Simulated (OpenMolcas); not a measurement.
**BMK/def2-SVP run of C6H6 (fulvene)**

What is the energy change on altering one bond length of C6H6 (fulvene) at BMK/def2-SVP? 

Program for the calculation: OpenMolcas 26.06.

**Measured values to compare with.**

NIST CCCBDB quotes, for the gas: dipole moment 0.42 D.

The runs below are set against these values where they give the same quantity.

## Step 1: The system as given

The species is C6H6 (12 atoms), meant as a singlet with charge 0. SMILES: `C=C1C=CC=C1`. The coordinates come from a PBE0-D4/def2-TZVP relaxation.

Bond lengths: C1–C2 1.336 Å, C2–C3 1.465 Å, C3–C4 1.346 Å, C4–C5 1.466 Å, C2–C6 1.465 Å, C5–C6 1.346 Å, C1–H7 1.084 Å, C1–H8 1.084 Å, C3–H9 1.081 Å, C4–H10 1.082 Å, C5–H11 1.082 Å, C6–H12 1.081 Å. Some angles: C1–C2–C3 126.8°, C1–C2–C6 126.8°, C3–C2–C6 106.3°, C2–C3–C4 107.8°, C3–C4–C5 109.0°, C4–C5–C6 109.0°, C2–C6–C5 107.8°, C2–C1–H7 121.3°, C2–C1–H8 121.3°, C2–C3–H9 124.6°.

## Step 2: The energy at BMK/def2-SVP

File job.inp:

```
* C6H6 Kohn-Sham DFT

&gateway
  baslib = $CurrDir
  coord
  12
  angstrom
  C       -0.818100      -1.597600       0.906600
  C       -0.269900      -0.537800       0.305500
  C        0.652900       0.430400       0.902600
  C        0.964800       1.337500      -0.041700
  C        0.261500       0.997400      -1.282700
  C       -0.471600      -0.113400      -1.081700
  H       -1.493400      -2.259800       0.376500
  H       -0.605400      -1.830200       1.944100
  H        1.002400       0.394600       1.924400
  H        1.624900       2.186300       0.076600
  H        0.333200       1.561600      -2.202900
  H       -1.104400      -0.624200      -1.793300
  basis = def2-SVP
  group = NoSym

&seward

&scf
  ksdft = 2
  1.0 HYB_MGGA_X_BMK
  1.0 GGA_C_BMK
  prorbitals = 1 1
```

The basis set def2-SVP is read from a file made from the Basis Set Exchange's data (not shown).

Started as:

```
$ export MOLCAS_MEM=1860
$ pymolcas job.inp > job.log
```

What it wrote:

```text
--- Start Module: gateway ---
[...]
--- Stop Module: gateway /rc=_RC_ALL_IS_WELL_ ---
--- Start Module: seward ---
[...]
      Basis functions          114
--- Stop Module: seward /rc=_RC_ALL_IS_WELL_ ---
[...]
--- Start Module: scf ---
[...]
       Convergence after  12 Iterations
[...]
::    Total KS-DFT energy                            -231.8414611247
[...]
      Total spin, S                                     0.0000000000
[...]
      Total electronic charge=   42.000000
      Total            charge=   -0.000000
[...]
      Dipole Moment (debye):
      Origin of the operator (angstrom)=    0.0460    0.0720   -0.0406
                   X= -2.7410E-01               Y= -5.3030E-01               Z=  3.0058E-01           Total=  6.6835E-01
      Quadrupole Moment (debye*angstrom):
[...]
--- Stop Module: scf /rc=_RC_ALL_IS_WELL_ ---
[...]
```

Wall time 26 s (1 thread of Arm Neoverse V2, shared host); peak memory 0.69 GiB.

## Step 3: The distorted shape, same level

File job.inp:

```
>>> EXPORT MOLCAS_PRINT=2
&gateway
baslib=$CurrDir
coord
12
angstrom
C       -0.810930      -1.541183       0.814584
C       -0.262730      -0.481383       0.213484
C        0.660070       0.486817       0.810584
C        0.971970       1.393917      -0.133716
C        0.268670       1.053817      -1.374716
C       -0.464430      -0.056983      -1.173716
H       -1.486230      -2.203383       0.284484
H       -0.598230      -1.773783       1.852084
H        1.009570       0.451017       1.832384
H        1.632070       2.242717      -0.015416
H        0.333200       1.561600      -2.202900
H       -1.097230      -0.567783      -1.885316
basis=def2-SVP
group=NoSym
&seward
&scf
ksdft=2
1.0 HYB_MGGA_X_BMK
1.0 GGA_C_BMK
prorbitals=1 1
```

The basis set def2-SVP is read from a file made from the Basis Set Exchange's data (not shown).

Started as:

```
$ export MOLCAS_MEM=1860
$ pymolcas job.inp > job.log
```

What it wrote:

```text
--- Start Module: gateway ---
[...]
--- Stop Module: gateway /rc=_RC_ALL_IS_WELL_ ---
--- Start Module: seward ---
[...]
      Basis functions          114
--- Stop Module: seward /rc=_RC_ALL_IS_WELL_ ---
[...]
--- Start Module: scf ---
[...]
       Convergence after  12 Iterations
[...]
::    Total KS-DFT energy                            -231.8300007066
[...]
      Total spin, S                                     0.0000000000
[...]
      Total electronic charge=   42.000000
      Total            charge=   -0.000000
[...]
      Dipole Moment (debye):
      Origin of the operator (angstrom)=    0.0531    0.1277   -0.1314
                   X= -2.7910E-01               Y= -5.3276E-01               Z=  2.9186E-01           Total=  6.6852E-01
      Quadrupole Moment (debye*angstrom):
[...]
--- Stop Module: scf /rc=_RC_ALL_IS_WELL_ ---
[...]
```

It took 26 s on 1 thread of Arm Neoverse V2, shared host; peak memory 0.69 GiB.

## Step 4: Results

Level: BMK/def2-SVP.

```
                                                          quantity          value
                                         first shape: total energy  -231.84146 Eh
                                        first shape: dipole moment         0.67 D
                                          first shape: HOMO energy       -6.94 eV
                                          first shape: LUMO energy       -1.19 eV
                                        first shape: HOMO–LUMO gap        5.74 eV
                                     distorted shape: total energy  -231.83000 Eh
                                    distorted shape: dipole moment         0.67 D
                                      distorted shape: HOMO energy       -6.94 eV
                                      distorted shape: LUMO energy       -1.19 eV
                                    distorted shape: HOMO–LUMO gap        5.74 eV
energy change with the C5–H11 bond shortened from 1.082 to 0.974 Å       0.312 eV
```

With the C5–H11 bond shortened from 1.082 to 0.974 Å the energy rises by 0.31 eV (30.1 kJ/mol). The first shape isn't relaxed at this level, so the change isn't measured from a minimum. Mulliken charges (first shape) run from -0.10 on C1 to +0.06 on H8; they depend strongly on the basis. Experiment gives 0.42 D for the dipole moment (NIST CCCBDB), so the computed value is 0.25 D (59 %) too high. Mulliken charges (distorted shape) run from -0.10 on C1 to +0.06 on H8.
